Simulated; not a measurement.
# BH2− (singlet): B3LYP, r2SCAN0, wB97M-V over a scan of the scale of all distances, 6-31++G**, part 2 of 3

Gaussian basis; 6-31++G**, all electrons in the functionals.

### 12 r2SCAN0, 1.130

Input file in.yaml:

```yaml
crystal:
  periodic: [false, false, false]
  atoms:
    - {symbol: B, position_ang: [0.000000, -0.139406, 0.000000]}
    - {symbol: H, position_ang: [0.000000, 0.747624, -1.095056]}
    - {symbol: H, position_ang: [0.000000, 0.747624, 1.095056]}
basis:
  gaussian: {orbitals: "6-31++G**"}
total_charge: -1
magnetization: {spin_polarized: true, initial_magnetization: 0}
hamiltonian: {xc: {name: r2SCAN0}}
```

Launch:

```
$ dft run in.yaml --threads 1 --pin off --events-out ev --progress --plain --max-ram 2393MiB
```

Log (excerpt; [...] marks lines left out):

```text
Functional definition: r2SCAN0
  name "r2SCAN0"
  cite "Bursch, Neugebauer, Ehlert & Grimme, J. Chem. Phys. 156, 134105 (2022) doi:10.1063/5.0086040"
  cite "Furness, Kaplan, Ning, Perdew & Sun, J. Phys. Chem. Lett. 11, 8208 (2020) doi:10.1021/acs.jpclett.0c02405"
  cite "Furness, Kaplan, Ning, Perdew & Sun, J. Phys. Chem. Lett. 11, 9248 (2020) doi:10.1021/acs.jpclett.0c03077"
  parent r2scan
[...]
301 factors; their error is unknown
[...]
mean field -704.79070509 eV, -25.9005806877 hartree, gradient 1.8e-5 eV, S^2 0.589258; 4 other end points of the search recorded, 0 dependent functions left out
reference -704.79072933 eV, -25.9005815784 hartree; 4, 4 occupied and 27, 27 virtual orbitals, 301 factors
Total energy: -704.79072933 eV, -25.9005815784 hartree
```

Run time: 2 s. Hardware: 1 thread of Arm Neoverse V1, shared host.

From the report: ⟨S²⟩ of the determinant 0.589 (pure singlet: 0.00). The determinant is far from a pure spin state, so its energy mixes those of several spin states (harmless only where they are near-degenerate, as at dissociation).

From 1.000: +8.8 kcal/mol.

### 13 r2SCAN0, 1.296

Input file in.yaml:

```yaml
crystal:
  periodic: [false, false, false]
  atoms:
    - {symbol: B, position_ang: [0.000000, -0.159885, 0.000000]}
    - {symbol: H, position_ang: [0.000000, 0.857451, -1.255922]}
    - {symbol: H, position_ang: [0.000000, 0.857451, 1.255922]}
basis:
  gaussian: {orbitals: "6-31++G**"}
total_charge: -1
magnetization: {spin_polarized: true, initial_magnetization: 0}
hamiltonian: {xc: {name: r2SCAN0}}
```

Launched as before.

Log (excerpt; [...] marks lines left out):

```text
Functional definition: r2SCAN0
  name "r2SCAN0"
  cite "Bursch, Neugebauer, Ehlert & Grimme, J. Chem. Phys. 156, 134105 (2022) doi:10.1063/5.0086040"
  cite "Furness, Kaplan, Ning, Perdew & Sun, J. Phys. Chem. Lett. 11, 8208 (2020) doi:10.1021/acs.jpclett.0c02405"
  cite "Furness, Kaplan, Ning, Perdew & Sun, J. Phys. Chem. Lett. 11, 9248 (2020) doi:10.1021/acs.jpclett.0c03077"
  parent r2scan
[...]
301 factors; their error is unknown
[...]
mean field -703.83087497 eV, -25.8653075813 hartree, gradient 1.8e-5 eV, S^2 0.473925; 3 other end points of the search recorded, 0 dependent functions left out
reference -703.83089972 eV, -25.8653084909 hartree; 4, 4 occupied and 27, 27 virtual orbitals, 301 factors
Total energy: -703.83089972 eV, -25.8653084909 hartree
```

Wall time 2 s (1 thread of Arm Neoverse V1, shared host).

From the report: ⟨S²⟩ of the determinant 0.474 (pure singlet: 0.00).

From 1.000: +31.0 kcal/mol.

### 14 r2SCAN0, 1.471

Input file in.yaml:

```yaml
crystal:
  periodic: [false, false, false]
  atoms:
    - {symbol: B, position_ang: [0.000000, -0.181475, 0.000000]}
    - {symbol: H, position_ang: [0.000000, 0.973234, -1.425511]}
    - {symbol: H, position_ang: [0.000000, 0.973234, 1.425511]}
basis:
  gaussian: {orbitals: "6-31++G**"}
total_charge: -1
magnetization: {spin_polarized: true, initial_magnetization: 0}
hamiltonian: {xc: {name: r2SCAN0}}
```

Launched as before.

Log (excerpt; [...] marks lines left out):

```text
Functional definition: r2SCAN0
  name "r2SCAN0"
  cite "Bursch, Neugebauer, Ehlert & Grimme, J. Chem. Phys. 156, 134105 (2022) doi:10.1063/5.0086040"
  cite "Furness, Kaplan, Ning, Perdew & Sun, J. Phys. Chem. Lett. 11, 8208 (2020) doi:10.1021/acs.jpclett.0c02405"
  cite "Furness, Kaplan, Ning, Perdew & Sun, J. Phys. Chem. Lett. 11, 9248 (2020) doi:10.1021/acs.jpclett.0c03077"
  parent r2scan
[...]
301 factors; their error is unknown
[...]
mean field -702.76725487 eV, -25.8262202637 hartree, gradient 1.8e-5 eV, S^2 0.333837; 4 other end points of the search recorded, 0 dependent functions left out
reference -702.76728018 eV, -25.8262211937 hartree; 4, 4 occupied and 27, 27 virtual orbitals, 301 factors
Total energy: -702.76728018 eV, -25.8262211937 hartree
```

It took 2.3 s on 1 thread of Arm Neoverse V1, shared host.

From the report: ⟨S²⟩ of the determinant 0.334 (pure singlet: 0.00).

From 1.000: +55.5 kcal/mol.

### 15 r2SCAN0, 1.720

Input file in.yaml:

```yaml
crystal:
  periodic: [false, false, false]
  atoms:
    - {symbol: B, position_ang: [0.000000, -0.212193, 0.000000]}
    - {symbol: H, position_ang: [0.000000, 1.137976, -1.666811]}
    - {symbol: H, position_ang: [0.000000, 1.137976, 1.666811]}
basis:
  gaussian: {orbitals: "6-31++G**"}
total_charge: -1
magnetization: {spin_polarized: true, initial_magnetization: 0}
hamiltonian: {xc: {name: r2SCAN0}}
```

The command is unchanged.

Log (excerpt; [...] marks lines left out):

```text
Functional definition: r2SCAN0
  name "r2SCAN0"
  cite "Bursch, Neugebauer, Ehlert & Grimme, J. Chem. Phys. 156, 134105 (2022) doi:10.1063/5.0086040"
  cite "Furness, Kaplan, Ning, Perdew & Sun, J. Phys. Chem. Lett. 11, 8208 (2020) doi:10.1021/acs.jpclett.0c02405"
  cite "Furness, Kaplan, Ning, Perdew & Sun, J. Phys. Chem. Lett. 11, 9248 (2020) doi:10.1021/acs.jpclett.0c03077"
  parent r2scan
[...]
301 factors; their error is unknown
[...]
mean field -701.47730450 eV, -25.7788154620 hartree, gradient 6.3e-6 eV, S^2 0.142382; 7 other end points of the search recorded, 0 dependent functions left out
reference -701.47733066 eV, -25.7788164235 hartree; 4, 4 occupied and 27, 27 virtual orbitals, 301 factors
Total energy: -701.47733066 eV, -25.7788164235 hartree
```

It took 2.7 s on 1 thread of Arm Neoverse V1, shared host.

From the report: ⟨S²⟩ of the determinant 0.142 (pure singlet: 0.00).

From 1.000: +85.2 kcal/mol.

### 16 r2SCAN0, 2.033

Input file in.yaml:

```yaml
crystal:
  periodic: [false, false, false]
  atoms:
    - {symbol: B, position_ang: [0.000000, -0.250808, 0.000000]}
    - {symbol: H, position_ang: [0.000000, 1.345061, -1.970132]}
    - {symbol: H, position_ang: [0.000000, 1.345061, 1.970132]}
basis:
  gaussian: {orbitals: "6-31++G**"}
total_charge: -1
magnetization: {spin_polarized: true, initial_magnetization: 0}
hamiltonian: {xc: {name: r2SCAN0}}
```

The command is unchanged.

Log (excerpt; [...] marks lines left out):

```text
Functional definition: r2SCAN0
  name "r2SCAN0"
  cite "Bursch, Neugebauer, Ehlert & Grimme, J. Chem. Phys. 156, 134105 (2022) doi:10.1063/5.0086040"
  cite "Furness, Kaplan, Ning, Perdew & Sun, J. Phys. Chem. Lett. 11, 8208 (2020) doi:10.1021/acs.jpclett.0c02405"
  cite "Furness, Kaplan, Ning, Perdew & Sun, J. Phys. Chem. Lett. 11, 9248 (2020) doi:10.1021/acs.jpclett.0c03077"
  parent r2scan
[...]
301 factors; their error is unknown
[...]
mean field -700.32309493 eV, -25.7363990425 hartree, gradient 4.0e-6 eV, S^2 0.530848; 7 other end points of the search recorded, 0 dependent functions left out
reference -700.32312260 eV, -25.7364000593 hartree; 4, 4 occupied and 27, 27 virtual orbitals, 301 factors
Total energy: -700.32312260 eV, -25.7364000593 hartree
```

Wall time 3.9 s (1 thread of Arm Neoverse V1, shared host).

From the report: ⟨S²⟩ of the determinant 0.531 (pure singlet: 0.00). The determinant is far from a pure spin state, so its energy mixes those of several spin states (harmless only where they are near-degenerate, as at dissociation).

From 1.000: +111.9 kcal/mol.

### 17 r2SCAN0, 2.447

Input file in.yaml:

```yaml
crystal:
  periodic: [false, false, false]
  atoms:
    - {symbol: B, position_ang: [0.000000, -0.301882, 0.000000]}
    - {symbol: H, position_ang: [0.000000, 1.618969, -2.371329]}
    - {symbol: H, position_ang: [0.000000, 1.618969, 2.371329]}
basis:
  gaussian: {orbitals: "6-31++G**"}
total_charge: -1
magnetization: {spin_polarized: true, initial_magnetization: 0}
hamiltonian: {xc: {name: r2SCAN0}}
```

Same command.

Log (excerpt; [...] marks lines left out):

```text
Functional definition: r2SCAN0
  name "r2SCAN0"
  cite "Bursch, Neugebauer, Ehlert & Grimme, J. Chem. Phys. 156, 134105 (2022) doi:10.1063/5.0086040"
  cite "Furness, Kaplan, Ning, Perdew & Sun, J. Phys. Chem. Lett. 11, 8208 (2020) doi:10.1021/acs.jpclett.0c02405"
  cite "Furness, Kaplan, Ning, Perdew & Sun, J. Phys. Chem. Lett. 11, 9248 (2020) doi:10.1021/acs.jpclett.0c03077"
  parent r2scan
[...]
301 factors; their error is unknown
[...]
mean field -699.53513674 eV, -25.7074421133 hartree, gradient 4.2e-6 eV, S^2 1.040255; 10 other end points of the search recorded, 0 dependent functions left out
reference -699.53516651 eV, -25.7074432071 hartree; 4, 4 occupied and 27, 27 virtual orbitals, 301 factors
Total energy: -699.53516651 eV, -25.7074432071 hartree
```

It took 4.5 s on 1 thread of Arm Neoverse V1, shared host.

From the report: ⟨S²⟩ of the determinant 1.040 (pure singlet: 0.00). The determinant is far from a pure spin state, so its energy mixes those of several spin states (harmless only where they are near-degenerate, as at dissociation).

From 1.000: +130.0 kcal/mol.

### 18 wB97M-V, 0.864

Input file in.yaml:

```yaml
crystal:
  periodic: [false, false, false]
  atoms:
    - {symbol: B, position_ang: [0.000000, -0.106590, 0.000000]}
    - {symbol: H, position_ang: [0.000000, 0.571634, -0.837282]}
    - {symbol: H, position_ang: [0.000000, 0.571634, 0.837282]}
basis:
  gaussian: {orbitals: "6-31++G**"}
total_charge: -1
magnetization: {spin_polarized: true, initial_magnetization: 0}
hamiltonian: {xc: {name: wB97M-V}}
output: {orbitals: {seedname: orbitals}}
```

The command is unchanged.

Log (excerpt; [...] marks lines left out):

```text
Functional definition: wB97M-V
  name "wB97M-V"
  cite "Mardirossian & Head-Gordon, J. Chem. Phys. 144, 214110 (2016) doi:10.1063/1.4952647"
  cite "Becke, J. Chem. Phys. 107, 8554 (1997) doi:10.1063/1.475007"
  cite "Vydrov & Van Voorhis, J. Chem. Phys. 133, 244103 (2010) doi:10.1063/1.3521275"
  # Of w^i u^j: cxij and so on, Table III.
[...]
  gx(w, u) = 1 - cx + cx01*u + cx10*w
[...]
      + integral(e_c_pw_mod_opposite_spin*gos(b97_w_opposite, b97_u_opposite)) + vv10(b, c)
301 factors; their error is unknown
87 factors; integrals over basis functions are off by at most 8.3e-6 eV
[...]
mean field -704.35838724 eV, -25.8846932996 hartree, gradient 8.7e-7 eV, S^2 0.000000; 3 other end points of the search recorded, 0 dependent functions left out
reference -704.35842328 eV, -25.8846946243 hartree; 4, 4 occupied and 27, 27 virtual orbitals, 301 factors
Total energy: -704.35842328 eV, -25.8846946243 hartree
```

It took 4.3 s on 1 thread of Arm Neoverse V1, shared host.

From the report: ⟨S²⟩ of the determinant 0.000 (pure singlet: 0.00).

### 19 wB97M-V, 1.000

Input file in.yaml:

```yaml
crystal:
  periodic: [false, false, false]
  atoms:
    - {symbol: B, position_ang: [0.000000, -0.123368, 0.000000]}
    - {symbol: H, position_ang: [0.000000, 0.661614, -0.969076]}
    - {symbol: H, position_ang: [0.000000, 0.661614, 0.969076]}
basis:
  gaussian: {orbitals: "6-31++G**"}
total_charge: -1
magnetization: {spin_polarized: true, initial_magnetization: 0}
hamiltonian: {xc: {name: wB97M-V}}
output: {orbitals: {seedname: orbitals}}
```

The command is unchanged.

Log (excerpt; [...] marks lines left out):

```text
Functional definition: wB97M-V
  name "wB97M-V"
  cite "Mardirossian & Head-Gordon, J. Chem. Phys. 144, 214110 (2016) doi:10.1063/1.4952647"
  cite "Becke, J. Chem. Phys. 107, 8554 (1997) doi:10.1063/1.475007"
  cite "Vydrov & Van Voorhis, J. Chem. Phys. 133, 244103 (2010) doi:10.1063/1.3521275"
  # Of w^i u^j: cxij and so on, Table III.
[...]
  gx(w, u) = 1 - cx + cx01*u + cx10*w
[...]
      + integral(e_c_pw_mod_opposite_spin*gos(b97_w_opposite, b97_u_opposite)) + vv10(b, c)
301 factors; their error is unknown
87 factors; integrals over basis functions are off by at most 1.5e-5 eV
[...]
mean field -705.03993653 eV, -25.9097397741 hartree, gradient 6.2e-6 eV, S^2 0.000000; 1 other end points of the search recorded, 0 dependent functions left out
reference -705.03997445 eV, -25.9097411679 hartree; 4, 4 occupied and 27, 27 virtual orbitals, 301 factors
Total energy: -705.03997445 eV, -25.9097411679 hartree
```

Run time: 3.4 s. Hardware: 1 thread of Arm Neoverse V1, shared host.

From the report: ⟨S²⟩ of the determinant 0.000 (pure singlet: 0.00).

### 20 wB97M-V, 1.130

Input file in.yaml:

```yaml
crystal:
  periodic: [false, false, false]
  atoms:
    - {symbol: B, position_ang: [0.000000, -0.139406, 0.000000]}
    - {symbol: H, position_ang: [0.000000, 0.747624, -1.095056]}
    - {symbol: H, position_ang: [0.000000, 0.747624, 1.095056]}
basis:
  gaussian: {orbitals: "6-31++G**"}
total_charge: -1
magnetization: {spin_polarized: true, initial_magnetization: 0}
hamiltonian: {xc: {name: wB97M-V}}
output: {orbitals: {seedname: orbitals}}
```

Same command.

Log:

```text
Functional definition: wB97M-V
  name "wB97M-V"
  cite "Mardirossian & Head-Gordon, J. Chem. Phys. 144, 214110 (2016) doi:10.1063/1.4952647"
  cite "Becke, J. Chem. Phys. 107, 8554 (1997) doi:10.1063/1.475007"
  cite "Vydrov & Van Voorhis, J. Chem. Phys. 133, 244103 (2010) doi:10.1063/1.3521275"
  # Of w^i u^j: cxij and so on, Table III.
  parameter omega = 0.3/bohr
  parameter cx = 0.15
  parameter cx01 = 1.007
  parameter cx10 = 0.259
  parameter css00 = 0.443
  parameter css04 = -1.437
  parameter css10 = -4.535
  parameter css20 = -3.390
  parameter css43 = 4.278
  parameter cos00 = 1.000
  parameter cos10 = 1.358
  parameter cos20 = 2.924
  parameter cos21 = -8.812
  parameter cos60 = -1.390
  parameter cos61 = 9.142
  parameter b = 6.0
  parameter c = 0.01
  gx(w, u) = 1 - cx + cx01*u + cx10*w
  gss(w, u) = css00 + css04*u^4 + css10*w + css20*w^2 + css43*w^4*u^3
  gos(w, u) = cos00 + cos10*w + (cos20 + cos21*u)*w^2 + (cos60 + cos61*u)*w^6
  exchange = spin_sum(e_x_unif_sr(omega)*gx(b97_w, b97_u_x)) + cx*exact_x_sr(omega) + exact_x_lr(omega)
  correlation = spin_sum(e_c_pw_mod_same_spin*gss(b97_w, b97_u_same))
      + integral(e_c_pw_mod_opposite_spin*gos(b97_w_opposite, b97_u_opposite)) + vv10(b, c)
301 factors; their error is unknown
87 factors; integrals over basis functions are off by at most 2.6e-5 eV
mean field evaluation 1: about -704.1918 eV, gradient 6.4e0 eV
mean field evaluation 2: about -704.6078 eV, gradient 3.3e0 eV
mean field evaluation 4: about -704.7352 eV, gradient 2.8e-1 eV
mean field evaluation 8: about -704.7122 eV, gradient 5.6e-3 eV
mean field evaluation 16: about -704.7122 eV, gradient 1.2e-5 eV
mean field -704.71219942 eV, -25.8976956578 hartree, gradient 1.2e-5 eV, S^2 0.000000; 1 other end points of the search recorded, 0 dependent functions left out
reference -704.71223675 eV, -25.8976970294 hartree; 4, 4 occupied and 27, 27 virtual orbitals, 301 factors
Total energy: -704.71223675 eV, -25.8976970294 hartree
```

Run time: 3.5 s. Hardware: 1 thread of Arm Neoverse V1, shared host.

From the report: ⟨S²⟩ of the determinant 0.000 (pure singlet: 0.00).

From 1.000: +7.6 kcal/mol.

[end of part 2 of 3]
